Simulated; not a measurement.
# BH₂− (singlet): from Hartree-Fock to the top rungs at distance B1–H2 = 1.547 Å, 6-31++G**, part 2 of 2

Gaussian basis; 6-31++G**, core rule «outside noble gas», up to 1 orbitals frozen. Earlier steps stand in the parts before.

### Step 12. CASSCF and MRCISD+Q, 6 electrons in 6 orbitals

in.yaml reads:

```yaml
crystal:
  periodic: [false, false, false]
  atoms:
    - {symbol: B, position_ang: [0.000000, -0.138201, 0.018311]}
    - {symbol: H, position_ang: [0.000000, 0.835537, -1.183788]}
    - {symbol: H, position_ang: [0.000000, 0.646781, 0.987387]}
basis:
  gaussian: {orbitals: "6-31++G**"}
total_charge: -1
correlation: {method: fic_mrcisd_q, electrons: outside_noble_gas, active_space: {window: {electrons: 6, orbitals: 6}, shells: [{species: B, l: s, shell: 2}, {species: B, l: p, shell: 2}, {species: H, l: s, shell: 1}]}}
```

The run is started by

```bash
$ dft run in.yaml --threads 1 --pin off --events-out ev --progress --plain --max-ram 2393MiB
```

Output, cut to the lines that bear on the results:

```text
Functional definition: HF
  name "HF"
  cite "Fock, Z. Phys. 61, 126 (1930) doi:10.1007/BF01340294"
  parent pbe
[...]
502 factors; integrals over basis functions are off by at most 1.6e-7 eV
[...]
mean field -699.19426364 eV, -25.6949152580 hartree, gradient 2.3e-6 eV, S^2 0.000000; 3 other end points of the search recorded, 0 dependent functions left out; unrestricted orbitals would lower it
reference -699.19426364 eV, -25.6949152580 hartree; 4, 4 occupied and 27, 27 virtual orbitals, 502 factors
state -700.49273645 eV, -25.7426332537 hartree
contracted CI cycle   1: correlation 0.00000000 eV, 0.0000000000 hartree, residual 1.10e1 eV
contracted CI cycle   2: correlation -1.76125499 eV, -0.0647249270 hartree, residual 2.79e0 eV
contracted CI cycle   3: correlation -1.89402451 eV, -0.0696041170 hartree, residual 7.89e-1 eV
contracted CI cycle   4: correlation -1.90970221 eV, -0.0701802616 hartree, residual 3.58e-1 eV
contracted CI cycle   5: correlation -1.91246879 eV, -0.0702819319 hartree, residual 1.41e-1 eV
contracted CI cycle   6: correlation -1.91287567 eV, -0.0702968841 hartree, residual 4.96e-2 eV
contracted CI cycle   7: correlation -1.91292662 eV, -0.0702987567 hartree, residual 1.83e-2 eV
contracted CI cycle   8: correlation -1.91293326 eV, -0.0702990007 hartree, residual 6.07e-3 eV
contracted CI cycle   9: correlation -1.91293399 eV, -0.0702990276 hartree, residual 2.31e-3 eV
contracted CI cycle  10: correlation -1.91293410 eV, -0.0702990317 hartree, residual 9.63e-4 eV
state -700.49273645 eV, -25.7426332537 hartree; corrected -702.50110325 eV, -25.8164393722 hartree
Total energy: -702.50110325 eV, -25.8164393722 hartree
Checks for a lower state left out: starts, orbital_swaps
```

It took 0.72 s on 1 thread of Arm Neoverse V1, shared host.

From the report: 200 determinants; active occupations 1.98, 1.97, 1.92, 0.07, 0.04, 0.02.

### Step 13. CASSCF and NEVPT2, 6 electrons in 6 orbitals

in.yaml reads:

```yaml
crystal:
  periodic: [false, false, false]
  atoms:
    - {symbol: B, position_ang: [0.000000, -0.138201, 0.018311]}
    - {symbol: H, position_ang: [0.000000, 0.835537, -1.183788]}
    - {symbol: H, position_ang: [0.000000, 0.646781, 0.987387]}
basis:
  gaussian: {orbitals: "6-31++G**"}
total_charge: -1
correlation: {method: sc_nevpt2, electrons: outside_noble_gas, active_space: {window: {electrons: 6, orbitals: 6}, shells: [{species: B, l: s, shell: 2}, {species: B, l: p, shell: 2}, {species: H, l: s, shell: 1}]}}
```

The command is unchanged.

Output:

```text
Functional definition: HF
  name "HF"
  cite "Fock, Z. Phys. 61, 126 (1930) doi:10.1007/BF01340294"
  parent pbe
  exchange = exact_x
  correlation = 0
502 factors; integrals over basis functions are off by at most 1.6e-7 eV
mean field evaluation 1: about -698.1203 eV, gradient 1.2e1 eV
mean field evaluation 2: about -698.1201 eV, gradient 1.2e1 eV
mean field evaluation 4: about -699.1446 eV, gradient 1.6e0 eV
mean field evaluation 8: about -699.1943 eV, gradient 1.7e-3 eV
mean field evaluation 16: about -695.6119 eV, gradient 1.9e-1 eV
mean field evaluation 32: about -695.6112 eV, gradient 1.4e-3 eV
mean field -699.19426364 eV, -25.6949152580 hartree, gradient 2.3e-6 eV, S^2 0.000000; 3 other end points of the search recorded, 0 dependent functions left out; unrestricted orbitals would lower it
reference -699.19426364 eV, -25.6949152580 hartree; 4, 4 occupied and 27, 27 virtual orbitals, 502 factors
state -700.49273645 eV, -25.7426332537 hartree
state -700.49273645 eV, -25.7426332537 hartree; corrected -701.91049799 eV, -25.7947350290 hartree
Total energy: -701.91049799 eV, -25.7947350290 hartree
Checks for a lower state left out: starts, orbital_swaps
```

Wall time 0.33 s (1 thread of Arm Neoverse V1, shared host).

From the report: 200 determinants; active occupations 1.98, 1.97, 1.92, 0.07, 0.04, 0.02.

### Step 14. Full CI

in.yaml reads:

```yaml
crystal:
  periodic: [false, false, false]
  atoms:
    - {symbol: B, position_ang: [0.000000, -0.138201, 0.018311]}
    - {symbol: H, position_ang: [0.000000, 0.835537, -1.183788]}
    - {symbol: H, position_ang: [0.000000, 0.646781, 0.987387]}
basis:
  gaussian: {orbitals: "6-31++G**"}
total_charge: -1
correlation: {method: fci, electrons: outside_noble_gas}
```

The command is unchanged.

Output:

```text
Functional definition: HF
  name "HF"
  cite "Fock, Z. Phys. 61, 126 (1930) doi:10.1007/BF01340294"
  parent pbe
  exchange = exact_x
  correlation = 0
502 factors; integrals over basis functions are off by at most 1.6e-7 eV
mean field evaluation 1: about -698.1203 eV, gradient 1.2e1 eV
mean field evaluation 2: about -698.1201 eV, gradient 1.2e1 eV
mean field evaluation 4: about -699.1446 eV, gradient 1.6e0 eV
mean field evaluation 8: about -699.1943 eV, gradient 1.7e-3 eV
mean field evaluation 16: about -695.6119 eV, gradient 1.9e-1 eV
mean field evaluation 32: about -695.6112 eV, gradient 1.4e-3 eV
mean field -699.19426364 eV, -25.6949152580 hartree, gradient 2.3e-6 eV, S^2 0.000000; 3 other end points of the search recorded, 0 dependent functions left out; unrestricted orbitals would lower it
1 core orbitals not correlated: weight in the atoms' cores, before any rotation towards them, 1.000 or more for the frozen orbitals, at most 0.000 for the correlated occupied ones
reference -699.19426364 eV, -25.6949152580 hartree; 3, 3 occupied and 27, 27 virtual orbitals, 502 factors
state -702.50813490 eV, -25.8166977806 hartree
Total energy: -702.50813490 eV, -25.8166977806 hartree
```

Wall time 44 s (1 thread of Arm Neoverse V1, shared host); peak memory 0.78 GiB.

From the report: 8,342,152 determinants, symmetry A'.

### Step 15. How many determinants matter

Natural occupations of the FCI state about the gap (report; correlated orbitals 1 to 10): 1.961, 1.943, 1.874, 0.063, 0.047, 0.044, 0.024, 0.012, 0.009, 0.004. The count of effectively unpaired electrons, Σ n²(2 − n)², is 0.11; a single determinant of this spin has 0.

### Step 16. All levels against the top one

The yardstick is full CI for this spin, exact in this basis with these frozen cores. Rows without a time come out of other runs: HF, MP2 and CCSD of CCSD(T), CCSDT of CCSDT(Q), CASSCF and MRCISD of the multireference runs.

Differences are taken before rounding.

```tsv
method	energy from the lowest RHF (kJ/mol)	from FCI (kJ/mol)	time
RHF	0.0	+319.7	
UHF	-19.9	+299.8	
RMP2	-245.2	+74.5	
UMP2	-242.5	+77.3	
CISD	-294.1	+25.7	0.42 s
RCCSD	-307.9	+11.9	
UCCSD	-306.8	+12.9	
RCCSD(T)	-317.3	+2.5	0.27 s
UCCSD(T)	-315.8	+3.9	1.3 s
BCCD(T)	-317.3	+2.5	0.33 s
RCCSDT	-319.4	+0.4	
UCCSDT	-319.3	+0.5	
RCCSDT(Q)	-319.7	+0.1	1.1 s
UCCSDT(Q)	-319.7	0.0	6.5 s
RCCSDTQ	-319.7	0.0	19 s
CASSCF pair	-46.4	+273.4	
NEVPT2 pair	-250.3	+69.4	0.3 s
MRCISD pair	-300.7	+19.0	
MRCISD+Q pair	-320.1	-0.3	0.6 s
CASSCF valence	-125.3	+194.5	
NEVPT2 valence	-262.1	+57.7	0.33 s
MRCISD valence	-309.9	+9.9	
MRCISD+Q valence	-319.1	+0.7	0.72 s
FCI	-319.7	0	44 s
```

Among the levels timed on like hardware and quicker than the yardstick, those that no quicker one beats, quickest first: RCCSD(T) (0.27 s, +2.5 kJ/mol); BCCD(T) (0.33 s, +2.5 kJ/mol); MRCISD+Q pair (0.6 s, -0.3 kJ/mol); RCCSDT(Q) (1.1 s, +0.1 kJ/mol); UCCSDT(Q) (6.5 s, 0.0 kJ/mol); RCCSDTQ (19 s, 0.0 kJ/mol). 

### Step 17. Outcome

This closing draws on all 2 parts.

```
                         quantity                                                                                                        value
         FCI below the RHF energy                                                                                                   -3.3139 eV
                    RMP2 from FCI                                                                                                 +74.5 kJ/mol
                    UMP2 from FCI                                                                                                 +77.3 kJ/mol
                   RCCSD from FCI                                                                                                 +11.9 kJ/mol
                RCCSD(T) from FCI                                                                                                  +2.5 kJ/mol
                UCCSD(T) from FCI                                                                                                  +3.9 kJ/mol
               RCCSDT(Q) from FCI                                                                                                  +0.1 kJ/mol
               UCCSDT(Q) from FCI                                                                                                   0.0 kJ/mol
             NEVPT2 pair from FCI                                                                                                 +69.4 kJ/mol
           MRCISD+Q pair from FCI                                                                                                  -0.3 kJ/mol
          NEVPT2 valence from FCI                                                                                                 +57.7 kJ/mol
levels within 1 kcal/mol (43 meV)  RCCSD(T), UCCSD(T), BCCD(T), RCCSDT, UCCSDT, RCCSDT(Q), UCCSDT(Q), RCCSDTQ, MRCISD+Q pair, MRCISD+Q valence
                    T1 diagnostic                                                                                                        0.015
   effectively unpaired electrons                                                                                                         0.11
```

In words: RCCSD(T) lands +2.5 kJ/mol from the yardstick (0.8 % of the correlation energy). MRCISD+Q pair falls below full CI: the +Q correction isn't variational, and the cores differ from full CI's. One determinant dominates. Of the multireference levels listed MRCISD+Q pair comes nearest in total energy (-0.3 kJ/mol), which doesn't show that its space is the better one. These misses are within one basis, not against nature.
